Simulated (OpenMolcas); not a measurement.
# UHF/def2-SVPD run of NO2 (nitrogen dioxide)

Wanted: a geometry optimisation of NO2 (nitrogen dioxide). 

The results are computed with OpenMolcas 26.06.

1 further run of the same task is left out (set aside as unsound or not needed).

**1. Starting point**

The species is NO2 (3 atoms), meant as a doublet with charge 0. As SMILES, `[O]N=O`. Geometry: relaxed at GFN2-xTB. The run starts from this shape.

Bond lengths: O1–N2 1.181 Å, N2–O3 1.181 Å. Angles: O1–N2–O3 137.9°.

**2. A structure relaxation at UHF/def2-SVPD**

coord.xyz

```xyz
3

O      0.201690    -1.092400    -0.004860
N     -0.247880    -0.008390    -0.136210
O      0.046180     1.100790     0.141070
```

job.inp

```
&GATEWAY
  BasLib
  $CurrDir
  Coord
  coord.xyz
  Basis
  def2-SVPD
  Group
  NoSym
>>> EXPORT MOLCAS_MAXITER=40
>>> Do While

&SEWARD

&SCF
  UHF
  Spin
  2
  PrOrbitals
  0

&SLAPAF
>>> EndDo
```

The basis set def2-SVPD is read from a file made from the Basis Set Exchange's data (not shown).

The run is started by

```console
export MOLCAS_MEM=1860
pymolcas job.inp > job.log
```

**Question.** What will come out? Wanted: total energy at the end; dipole moment; HOMO energy; LUMO energy; ⟨S²⟩.

Computed results:

At UHF/def2-SVPD:

| quantity | value |
| --- | --- |
| total energy at the end | -203.88182 Eh |
| dipole moment | 0.67 D |
| HOMO energy (highest over α and β) | -13.31 eV |
| LUMO energy (lowest over α and β) | 1.07 eV |
| ⟨S²⟩ | 0.766 |

What this shows: At the final geometry: Bond lengths: O1–N2 1.155 Å, N2–O3 1.155 Å. Angles: O1–N2–O3 136.6°. The optimisation took 3 steps and changed the energy by -0.081 eV. The measured dipole moment is 0.32 D (NIST CCCBDB); the computed value is 0.35 D (109 %) too high.

**Sources of the measured values.**

From NIST CCCBDB, for the gas: dipole moment 0.32 D.

Run time: the OpenMolcas run behind this (3 atoms in its input) needed 15 s (wall time) on one thread of Arm Neoverse V1. The host was shared with other jobs, which can slow a run.
